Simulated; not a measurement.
# AlBH (doublet): correlated methods under varied settings at distance Al2–H3 = 1.792 Å

What do other methods and options give for AlBH (doublet) at this geometry, and how long do they take?

The runs use an electronic-structure code, Gaussian basis; the settings change from run to run.

22 further runs of the same task are left out: 4 for a known fault of the program, 13 that didn't finish, 5 set aside as unsound or not needed.

### Step 1. What is computed

The geometry derives from a PBE0/def2-TZVP stationary point (not a proven minimum). One bond is set to the value named and the two fragments are kept rigid.

3 atoms, charge 0, spin multiplicity 2.

Atoms are counted from 1 here; the program's logs count them from 0.

Bond lengths: B1–Al2 2.077 Å, Al2–H3 1.792 Å. Angles: B1–Al2–H3 125.0°.

Coordinates:

```
B     0.0000   -0.1351    1.5192
Al    0.0000    0.1005   -0.5440
H     0.0000   -1.2418   -1.7312
```

### Step 2. NEVPT4(SD)(3,2)/cc-pVDZ

in.yaml reads:

```yaml
crystal:
  periodic: [false, false, false]
  atoms:
    - {symbol: B, position_ang: [0.000000, -0.135088, 1.519205]}
    - {symbol: Al, position_ang: [0.000000, 0.100517, -0.544044]}
    - {symbol: H, position_ang: [0.000000, -1.241824, -1.731219]}
basis:
  gaussian: {orbitals: cc-pVDZ}
magnetization: {spin_polarized: false, initial_magnetization: 1}
correlation: {method: fic_nevpt4_sd, electrons: outside_noble_gas, active_space: {window: {electrons: 3, orbitals: 2}}}
scf: {lower_state_search: off}
```

Run with:

```sh
> dft run in.yaml --threads 1 --pin off --events-out ev --progress --plain --max-ram 2393MiB
```

Output:

```text
Functional definition: HF
  name "HF"
  cite "Fock, Z. Phys. 61, 126 (1930) doi:10.1007/BF01340294"
  parent pbe
  exchange = exact_x
  correlation = 0
these checks for a lower state are left out or cut short: stability, starts, cluster_reference, orbital_swaps, neighbouring_geometries, increment
357 factors; integrals over basis functions are off by at most 1.2e-3 eV
mean field evaluation 1: about -7263.8984 eV, gradient 8.3e0 eV
mean field evaluation 2: about -7263.9183 eV, gradient 8.4e0 eV
mean field evaluation 4: about -7264.6905 eV, gradient 1.4e0 eV
mean field evaluation 8: about -7264.7284 eV, gradient 2.0e-1 eV
mean field evaluation 16: about -7264.7309 eV, gradient 1.7e-6 eV
mean field -7264.73092112 eV, -266.9739371398 hartree, gradient 1.7e-6 eV, S^2 0.750000; 0 other end points of the search recorded, 0 dependent functions left out
reference -7264.73092112 eV, -266.9739371398 hartree; 10, 9 occupied and 27, 28 virtual orbitals, 357 factors
state -7264.90324110 eV, -266.9802697822 hartree
state -7264.90324110 eV, -266.9802697822 hartree; corrected -7269.03107290 eV, -267.1319648030 hartree
WARN: 1 active orbitals are nearly empty or full. The corrections depend on them more than the energy does, and are more stable in an active space without them
Total energy: -7269.03107290 eV, -267.1319648030 hartree
Checks for a lower state left out: stability, starts, cluster_reference, orbital_swaps, neighbouring_geometries, increment
```

It took 0.48 s on 1 thread of Arm Neoverse V2, shared host.

From the report: 2 determinants; active occupations 2.00, 1.00. The report marks this result as in doubt.

### Step 3. NEVPT2(7,5)/def2-SVP

in.yaml reads:

```yaml
crystal:
  periodic: [false, false, false]
  atoms:
    - {symbol: B, position_ang: [0.000000, -0.135088, 1.519205]}
    - {symbol: Al, position_ang: [0.000000, 0.100517, -0.544044]}
    - {symbol: H, position_ang: [0.000000, -1.241824, -1.731219]}
basis:
  gaussian: {orbitals: def2-SVP, fitting: {mean_field: def2-universal-jkfit}}
magnetization: {spin_polarized: false, initial_magnetization: 1}
correlation: {method: sc_nevpt2, electrons: outside_noble_gas, active_space: {window: {electrons: 7, orbitals: 5}, states: [{multiplicity: 2, weights: [1, 1, 1, 0.5]}, {multiplicity: 4, weights: [1]}]}}
```

The command is unchanged.

Output:

```text
Functional definition: HF
  name "HF"
  cite "Fock, Z. Phys. 61, 126 (1930) doi:10.1007/BF01340294"
  parent pbe
  exchange = exact_x
  correlation = 0
221 factors; integrals over basis functions are off by at most 4.7e-1 eV
mean field evaluation 1: about -7261.0348 eV, gradient 8.2e0 eV
mean field evaluation 2: about -7261.6169 eV, gradient 4.7e0 eV
mean field evaluation 4: about -7261.7633 eV, gradient 6.6e-1 eV
mean field evaluation 8: about -7261.7722 eV, gradient 1.7e-6 eV
mean field evaluation 16: about -7261.9834 eV, gradient 9.0e-6 eV
mean field evaluation 32: about -7260.3106 eV, gradient 3.0e0 eV
mean field evaluation 64: about -7261.9833 eV, gradient 9.8e-2 eV
mean field evaluation 96: about -7261.6169 eV, gradient 4.7e0 eV
mean field -7261.98343580 eV, -266.8729689166 hartree, gradient 7.0e-6 eV, S^2 0.750000; 15 other end points of the search recorded, 0 dependent functions left out
reference -7261.98343580 eV, -266.8729689166 hartree; 10, 9 occupied and 27, 28 virtual orbitals, 221 factors
state -7262.93937566 eV, -266.9080990585 hartree
state -7262.06026760 eV, -266.8757924329 hartree
state -7261.41225914 eV, -266.8519785614 hartree
state -7260.64683862 eV, -266.8238498761 hartree
state -7262.93937566 eV, -266.9080990585 hartree; corrected -7265.13355110 eV, -266.9887335186 hartree
state -7262.06026760 eV, -266.8757924329 hartree; corrected -7264.38141050 eV, -266.9610928611 hartree
state -7261.41225914 eV, -266.8519785614 hartree; corrected -7263.69627722 eV, -266.9359146776 hartree
state -7260.64683862 eV, -266.8238498761 hartree; corrected -7263.10438786 eV, -266.9141631449 hartree
state -7262.84600697 eV, -266.9046678223 hartree
state -7262.84600697 eV, -266.9046678223 hartree; corrected -7264.89897009 eV, -266.9801128254 hartree
Total energy: -7264.36942285 eV, -266.9606523234 hartree
```

Run time: 0.93 s. Hardware: 1 thread of Arm Neoverse V2, shared host.

From the report: 22 determinants; active occupations (of the averaged states) 2.00, 1.98, 1.31, 0.90, 0.81.

### Step 4. NEVPT4(SD)(3,5)/6-31G

in.yaml reads:

```yaml
crystal:
  periodic: [false, false, false]
  atoms:
    - {symbol: B, position_ang: [0.000000, -0.135088, 1.519205]}
    - {symbol: Al, position_ang: [0.000000, 0.100517, -0.544044]}
    - {symbol: H, position_ang: [0.000000, -1.241824, -1.731219]}
basis:
  gaussian: {orbitals: 6-31G}
magnetization: {spin_polarized: false, initial_magnetization: 1}
correlation: {method: fic_nevpt4_sd, electrons: all, active_space: {window: {electrons: 3, orbitals: 5}}}
scf: {lower_state_search: full}
```

The command is unchanged.

Output:

```text
Functional definition: HF
  name "HF"
  cite "Fock, Z. Phys. 61, 126 (1930) doi:10.1007/BF01340294"
  parent pbe
  exchange = exact_x
  correlation = 0
296 factors; integrals over basis functions are off by at most 1.5e-4 eV
mean field evaluation 1: about -7262.5419 eV, gradient 9.4e0 eV
mean field evaluation 2: about -7262.5590 eV, gradient 9.5e0 eV
mean field evaluation 4: about -7263.5358 eV, gradient 1.5e0 eV
mean field evaluation 8: about -7263.5780 eV, gradient 3.1e-1 eV
mean field evaluation 16: about -7263.5872 eV, gradient 1.1e-5 eV
mean field evaluation 32: about -7263.8522 eV, gradient 1.8e-4 eV
mean field evaluation 64: about -7263.5824 eV, gradient 5.2e-1 eV
mean field evaluation 96: about -7263.8491 eV, gradient 2.2e-1 eV
mean field evaluation 128: about -7262.3425 eV, gradient 2.1e-3 eV
mean field evaluation 160: about -7263.7652 eV, gradient 1.1e0 eV
mean field evaluation 192: about -7263.6465 eV, gradient 2.3e-5 eV
mean field evaluation 224: about -7263.6463 eV, gradient 3.3e-2 eV
mean field evaluation 256: about -7263.6457 eV, gradient 1.8e-1 eV
mean field evaluation 288: about -7263.5609 eV, gradient 1.8e-1 eV
mean field -7263.85221937 eV, -266.9416454462 hartree, gradient 1.7e-6 eV, S^2 0.750000; 19 other end points of the search recorded, 0 dependent functions left out
reference -7263.85221937 eV, -266.9416454462 hartree; 10, 9 occupied and 14, 15 virtual orbitals, 296 factors
state -7265.13520805 eV, -266.9887944103 hartree
state -7265.13520805 eV, -266.9887944103 hartree; corrected -7267.11965353 eV, -267.0617214365 hartree
Total energy: -7267.11965353 eV, -267.0617214365 hartree
```

It took 1.4 s on 1 thread of Arm Neoverse V2, shared host.

From the report: 26 determinants; active occupations 1.70, 0.97, 0.28, 0.04, 0.02.

### Step 5. CASCI(7,5)/6-31G

Edit in.yaml of step 4 so:

```diff
@@ -9,3 +9,3 @@
 magnetization: {spin_polarized: false, initial_magnetization: 1}
-correlation: {method: fic_nevpt4_sd, electrons: all, active_space: {window: {electrons: 3, orbitals: 5}}}
-scf: {lower_state_search: full}
+correlation: {active_space: {window: {electrons: 7, orbitals: 5}, fixed_orbitals: true, states: [{multiplicity: 2, weights: [1, 0.5]}, {multiplicity: 4, weights: [1]}]}}
+scf: {lower_state_search: off}
```

Same command.

Output:

```text
Functional definition: HF
  name "HF"
  cite "Fock, Z. Phys. 61, 126 (1930) doi:10.1007/BF01340294"
  parent pbe
  exchange = exact_x
  correlation = 0
these checks for a lower state are left out or cut short: stability, starts, cluster_reference, orbital_swaps, neighbouring_geometries, increment
510 factors; integrals over basis functions are off by at most 1.6e-7 eV
mean field evaluation 1: about -7262.5595 eV, gradient 9.5e0 eV
mean field evaluation 2: about -7262.5621 eV, gradient 9.5e0 eV
mean field evaluation 4: about -7263.5368 eV, gradient 1.5e0 eV
mean field evaluation 8: about -7263.5828 eV, gradient 2.1e-1 eV
mean field evaluation 16: about -7263.5872 eV, gradient 2.1e-6 eV
mean field -7263.58720032 eV, -266.9319061756 hartree, gradient 2.1e-6 eV, S^2 0.750000; 0 other end points of the search recorded, 0 dependent functions left out
reference -7263.58720032 eV, -266.9319061756 hartree; 10, 9 occupied and 14, 15 virtual orbitals, 510 factors
state -7264.31450010 eV, -266.9586339493 hartree
state -7263.64546246 eV, -266.9340472698 hartree
state -7264.15404992 eV, -266.9527375139 hartree
Total energy: -7264.11651250 eV, -266.9513580393 hartree
Checks for a lower state left out: stability, starts, cluster_reference, orbital_swaps, neighbouring_geometries, increment
```

Wall time 0.15 s (1 thread of Arm Neoverse V2, shared host).

From the report: 22 determinants; active occupations (of the averaged states) 2.00, 2.00, 1.46, 0.82, 0.73.

### Step 6. MRCISD+Q(1,3)/cc-pVDZ

in.yaml reads:

```yaml
crystal:
  periodic: [false, false, false]
  atoms:
    - {symbol: B, position_ang: [0.000000, -0.135088, 1.519205]}
    - {symbol: Al, position_ang: [0.000000, 0.100517, -0.544044]}
    - {symbol: H, position_ang: [0.000000, -1.241824, -1.731219]}
basis:
  gaussian: {orbitals: cc-pVDZ}
magnetization: {spin_polarized: false, initial_magnetization: 1}
correlation: {method: fic_mrcisd_q, electrons: valence, active_space: {window: {electrons: 1, orbitals: 3}, states: [{multiplicity: 2, weights: [1, 1]}], root: 0}}
```

The command is unchanged.

Output:

```text
Functional definition: HF
  name "HF"
  cite "Fock, Z. Phys. 61, 126 (1930) doi:10.1007/BF01340294"
  parent pbe
  exchange = exact_x
  correlation = 0
679 factors; integrals over basis functions are off by at most 1.8e-7 eV
mean field evaluation 1: about -7263.9027 eV, gradient 8.3e0 eV
mean field evaluation 2: about -7263.9194 eV, gradient 8.4e0 eV
mean field evaluation 4: about -7264.6914 eV, gradient 1.4e0 eV
mean field evaluation 8: about -7264.7284 eV, gradient 2.0e-1 eV
mean field evaluation 16: about -7264.7445 eV, gradient 2.1e-1 eV
mean field evaluation 32: about -7264.9033 eV, gradient 1.4e-6 eV
mean field evaluation 64: about -7263.3850 eV, gradient 5.9e-3 eV
mean field evaluation 96: about -7264.9022 eV, gradient 8.9e-2 eV
mean field evaluation 128: about -7262.9928 eV, gradient 5.7e0 eV
mean field evaluation 160: about -7264.5956 eV, gradient 2.1e0 eV
mean field evaluation 192: about -7264.9033 eV, gradient 1.0e-6 eV
mean field -7264.90325922 eV, -266.9802704479 hartree, gradient 1.0e-6 eV, S^2 0.750000; 15 other end points of the search recorded, 0 dependent functions left out
reference -7264.90325922 eV, -266.9802704479 hartree; 10, 9 occupied and 27, 28 virtual orbitals, 679 factors
state -7264.85065807 eV, -266.9783373914 hartree
state -7264.71571524 eV, -266.9733783338 hartree
contracted CI cycle   1: correlation 0.00000000 eV, 0.0000000000 hartree, residual 1.20e1 eV
contracted CI cycle   2: correlation -3.64179506 eV, -0.1338335001 hartree, residual 2.44e0 eV
contracted CI cycle   3: correlation -3.86518942 eV, -0.1420430913 hartree, residual 1.05e0 eV
contracted CI cycle   4: correlation -3.91143567 eV, -0.1437426096 hartree, residual 4.62e-1 eV
contracted CI cycle   5: correlation -3.91965064 eV, -0.1440445042 hartree, residual 2.00e-1 eV
contracted CI cycle   6: correlation -3.92123124 eV, -0.1441025902 hartree, residual 9.57e-2 eV
contracted CI cycle   7: correlation -3.92158490 eV, -0.1441155871 hartree, residual 4.12e-2 eV
contracted CI cycle   8: correlation -3.92164926 eV, -0.1441179521 hartree, residual 2.07e-2 eV
contracted CI cycle   9: correlation -3.92166510 eV, -0.1441185343 hartree, residual 1.12e-2 eV
contracted CI cycle  10: correlation -3.92166990 eV, -0.1441187105 hartree, residual 5.88e-3 eV
contracted CI cycle  11: correlation -3.92167111 eV, -0.1441187549 hartree, residual 2.53e-3 eV
contracted CI cycle  12: correlation -3.92167134 eV, -0.1441187635 hartree, residual 1.06e-3 eV
contracted CI cycle  13: correlation -3.92167138 eV, -0.1441187651 hartree, residual 5.02e-4 eV
contracted CI cycle  14: correlation -3.92167139 eV, -0.1441187654 hartree, residual 2.22e-4 eV
state -7264.85065807 eV, -266.9783373914 hartree; corrected -7269.40120027 eV, -267.1455667328 hartree
contracted CI cycle   1: correlation 0.00000000 eV, 0.0000000000 hartree, residual 1.21e1 eV
contracted CI cycle   2: correlation -3.72632218 eV, -0.1369398143 hartree, residual 2.62e0 eV
contracted CI cycle   3: correlation -4.00073554 eV, -0.1470243192 hartree, residual 1.23e0 eV
contracted CI cycle   4: correlation -4.06663262 eV, -0.1494459922 hartree, residual 5.58e-1 eV
contracted CI cycle   5: correlation -4.07931675 eV, -0.1499121253 hartree, residual 2.50e-1 eV
contracted CI cycle   6: correlation -4.08191471 eV, -0.1500075988 hartree, residual 1.26e-1 eV
contracted CI cycle   7: correlation -4.08261219 eV, -0.1500332308 hartree, residual 6.23e-2 eV
contracted CI cycle   8: correlation -4.08277246 eV, -0.1500391205 hartree, residual 3.23e-2 eV
contracted CI cycle   9: correlation -4.08280764 eV, -0.1500404132 hartree, residual 1.46e-2 eV
contracted CI cycle  10: correlation -4.08281511 eV, -0.1500406879 hartree, residual 6.75e-3 eV
contracted CI cycle  11: correlation -4.08281692 eV, -0.1500407544 hartree, residual 3.15e-3 eV
contracted CI cycle  12: correlation -4.08281731 eV, -0.1500407685 hartree, residual 1.43e-3 eV
contracted CI cycle  13: correlation -4.08281739 eV, -0.1500407715 hartree, residual 7.47e-4 eV
contracted CI cycle  14: correlation -4.08281741 eV, -0.1500407722 hartree, residual 3.11e-4 eV
state -7264.71571524 eV, -266.9733783338 hartree; corrected -7269.52487880 eV, -267.1501118348 hartree
WARN: 1 active orbitals are nearly empty or full. The corrections depend on them more than the energy does, and are more stable in an active space without them
Total energy: -7269.40120027 eV, -267.1455667328 hartree
```

It took 2.1 s on 1 thread of Arm Neoverse V2, shared host.

From the report: 2 determinants; active occupations (of the averaged states) 0.50, 0.50, 0.00. The report marks this result as in doubt.

### Step 7. HF/6-31G

in.yaml reads:

```yaml
crystal:
  periodic: [false, false, false]
  atoms:
    - {symbol: B, position_ang: [0.000000, -0.135088, 1.519205]}
    - {symbol: Al, position_ang: [0.000000, 0.100517, -0.544044]}
    - {symbol: H, position_ang: [0.000000, -1.241824, -1.731219]}
basis:
  gaussian: {orbitals: 6-31G}
magnetization: {spin_polarized: false, initial_magnetization: 1}
hamiltonian: {xc: hf}
output: {forces: true, orbitals: {seedname: orbitals}}
```

The command is unchanged.

Output:

```text
Functional definition: HF
  name "HF"
  cite "Fock, Z. Phys. 61, 126 (1930) doi:10.1007/BF01340294"
  parent pbe
  exchange = exact_x
  correlation = 0
296 factors; integrals over basis functions are off by at most 1.5e-4 eV
mean field evaluation 1: about -7262.5419 eV, gradient 9.4e0 eV
mean field evaluation 2: about -7262.5590 eV, gradient 9.5e0 eV
mean field evaluation 4: about -7263.5358 eV, gradient 1.5e0 eV
mean field evaluation 8: about -7263.5780 eV, gradient 3.1e-1 eV
mean field evaluation 16: about -7263.5872 eV, gradient 2.1e-5 eV
mean field evaluation 32: about -7263.8522 eV, gradient 1.9e-5 eV
mean field evaluation 64: about -7263.6030 eV, gradient 2.1e-1 eV
mean field evaluation 96: about -7259.8756 eV, gradient 2.6e0 eV
mean field evaluation 128: about -7263.5697 eV, gradient 7.6e-1 eV
mean field evaluation 160: about -7263.3412 eV, gradient 2.9e0 eV
mean field -7263.85221937 eV, -266.9416454462 hartree, gradient 3.1e-6 eV, S^2 0.750000; 6 other end points of the search recorded, 0 dependent functions left out
the calculation of the forces begins
reference -7263.85221937 eV, -266.9416454462 hartree; 10, 9 occupied and 14, 15 virtual orbitals, 296 factors
Total energy: -7263.85221937 eV, -266.9416454462 hartree
Atom 0 at     0.000000    -0.135088     1.519205 Å, force    -0.000000    -0.265493     1.601006 eV/Å
Atom 1 at     0.000000     0.100517    -0.544044 Å, force    -0.000000    -0.813288    -2.682157 eV/Å
Atom 2 at     0.000000    -1.241824    -1.731219 Å, force     0.000000     1.078781     1.081151 eV/Å
Dipole moment:     0.000000     0.036434     0.006290 e Å
```

It took 0.33 s on 1 thread of Arm Neoverse V2, shared host.

### Step 8. CCSD(T) on ROHF/6-31G*

Edit in.yaml of step 7 so:

```diff
@@ -7,5 +7,4 @@
 basis:
-  gaussian: {orbitals: 6-31G}
+  gaussian: {orbitals: "6-31G*"}
 magnetization: {spin_polarized: false, initial_magnetization: 1}
-hamiltonian: {xc: hf}
-output: {forces: true, orbitals: {seedname: orbitals}}
+correlation: {method: ccsd_t, electrons: valence}
```

The command is unchanged.

Output:

```text
Functional definition: HF
  name "HF"
  cite "Fock, Z. Phys. 61, 126 (1930) doi:10.1007/BF01340294"
  parent pbe
  exchange = exact_x
  correlation = 0
336 factors; integrals over basis functions are off by at most 1.3e-3 eV
mean field evaluation 1: about -7263.0023 eV, gradient 9.8e0 eV
mean field evaluation 2: about -7263.0111 eV, gradient 9.8e0 eV
mean field evaluation 4: about -7264.0345 eV, gradient 1.7e0 eV
mean field evaluation 8: about -7264.0782 eV, gradient 2.7e-1 eV
mean field evaluation 16: about -7264.1053 eV, gradient 2.6e-1 eV
mean field evaluation 32: about -7263.0025 eV, gradient 9.8e0 eV
mean field evaluation 64: about -7264.0838 eV, gradient 1.5e-3 eV
mean field evaluation 96: about -7264.1600 eV, gradient 1.3e-2 eV
mean field evaluation 128: about -7264.2799 eV, gradient 4.2e-1 eV
mean field evaluation 160: about -7264.0796 eV, gradient 5.6e-1 eV
mean field evaluation 192: about -7261.3020 eV, gradient 1.1e1 eV
mean field evaluation 224: about -7262.7428 eV, gradient 6.1e-1 eV
mean field evaluation 256: about -7260.4242 eV, gradient 3.4e-2 eV
mean field evaluation 288: about -7262.6122 eV, gradient 1.8e-2 eV
mean field evaluation 320: about -7259.0182 eV, gradient 2.9e-2 eV
mean field evaluation 352: about -7260.6609 eV, gradient 5.5e0 eV
mean field evaluation 384: about -7259.3944 eV, gradient 7.5e-1 eV
mean field evaluation 416: about -7264.3011 eV, gradient 5.4e-1 eV
mean field evaluation 448: about -7263.0794 eV, gradient 2.4e0 eV
mean field evaluation 480: about -7262.6166 eV, gradient 4.3e-1 eV
mean field evaluation 512: about -7262.6194 eV, gradient 4.8e-1 eV
mean field evaluation 544: about -7262.6117 eV, gradient 1.4e-1 eV
mean field evaluation 576: about -7260.6531 eV, gradient 1.5e-2 eV
mean field evaluation 608: about -7264.1404 eV, gradient 5.3e-4 eV
mean field evaluation 640: about -7262.5613 eV, gradient 4.4e-1 eV
mean field evaluation 672: about -7262.5743 eV, gradient 3.8e-1 eV
mean field evaluation 704: about -7262.5708 eV, gradient 2.7e-1 eV
mean field evaluation 736: about -7260.4241 eV, gradient 9.0e-2 eV
mean field evaluation 768: about -7260.6634 eV, gradient 7.9e-1 eV
mean field -7264.32763752 eV, -266.9591167407 hartree, gradient 1.6e-6 eV, S^2 0.750000; 18 other end points of the search recorded, 0 dependent functions left out
mean field evaluation 800: about -7264.0873 eV, gradient 1.3e0 eV
mean field evaluation 832: about -7265.3284 eV, gradient 6.3e-5 eV
mean field evaluation 864: about -7265.3101 eV, gradient 7.9e-1 eV
mean field evaluation 896: about -7264.1353 eV, gradient 3.5e-4 eV
mean field evaluation 928: about -7265.2502 eV, gradient 3.9e-1 eV
mean field evaluation 960: about -7265.0449 eV, gradient 2.4e-6 eV
mean field evaluation 992: about -7264.9489 eV, gradient 1.5e-3 eV
mean field evaluation 1024: about -7265.0250 eV, gradient 2.9e-3 eV
determinant -7264.32763752 eV, -266.9591167407 hartree, with singles and doubles -7268.22284620 eV, -267.1022630196 hartree
determinant -7264.16002350 eV, -266.9529570390 hartree, with singles and doubles -7268.08882406 eV, -267.0973377968 hartree
determinant -7264.14042343 eV, -266.9522367497 hartree, with singles and doubles -7268.17502163 eV, -267.1005054988 hartree
determinant -7264.08376052 eV, -266.9501544264 hartree, with singles and doubles -7268.26317590 eV, -267.1037451087 hartree
determinant -7262.78276236 eV, -266.9023436259 hartree, with singles and doubles -7266.85331209 eV, -267.0519335692 hartree
determinant -7262.61215665 eV, -266.8960739817 hartree, with singles and doubles -7266.68352039 eV, -267.0456938394 hartree
determinant -7264.32763752 eV, -266.9591167407 hartree, with singles and doubles -7268.22253197 eV, -267.1022514716 hartree
determinant -7264.16002350 eV, -266.9529570390 hartree, with singles and doubles -7268.20897611 eV, -267.1017533031 hartree
determinant -7264.14042343 eV, -266.9522367497 hartree, with singles and doubles -7268.21987634 eV, -267.1021538792 hartree
determinant -7264.08376052 eV, -266.9501544264 hartree, with singles and doubles -7268.27340297 eV, -267.1041209465 hartree
mean field evaluation 1056: about -7264.0838 eV, gradient 2.0e-5 eV
unrestricted determinant -7265.32840240 eV, -266.9958941716 hartree, S^2 1.6617
6 core orbitals not correlated: weight in the atoms' cores, before any rotation towards them, 1.000 or more for the frozen orbitals, at most 0.000 for the correlated occupied ones
reference -7264.08376052 eV, -266.9501544264 hartree; 4, 3 occupied and 26, 27 virtual orbitals, 336 factors
second order -3.07736659 eV of doubles, -0.03724824 eV of singles
cycle   1  -4.18964060 eV  change    1.8e-6 eV  update   3.5e-6
perturbative correction -0.24692184 eV, -0.0090742102 hartree
Total energy: -7268.52032296 eV, -267.1131950889 hartree
```

Wall time 4 s (1 thread of Arm Neoverse V2, shared host).

From the report: correlation -4.4366 eV; T1 0.068; largest double amplitude 0.22.

(Continued in part 2 of 2.)
